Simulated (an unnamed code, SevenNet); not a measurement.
For rock-salt SrSe, the machine-learned potential SevenNet-l3i5 (trained on PBE and PBE+U data) gives:

```
Quantity                Value
-------------------  --------
lattice parameter a   6.301 Å
bulk modulus         41.3 GPa
```

### Question
What does PBE0 (unnamed code, PAW) give for the same quantities?

### Answer

- lattice constant a: 6.269 Å (drops by 0.5 %)
- bulk modulus: 44.0 GPa (goes up by 6.5 %)

For comparison: lattice constant a 6.234 Å (measured, room temperature, no zero-point or thermal correction; as tabulated in Lucero et al. (2012), arXiv:1111.4515).

Changes are worked out from the printed values.

Unless a cell is named, each level is at its own relaxed cell (SevenNet-l3i5 31.27, PBE0 30.80 Å³/atom).

The unnamed code's density-functional and Hartree–Fock values are scalar-relativistic unless marked +SOC, with PAW data made under PBE.
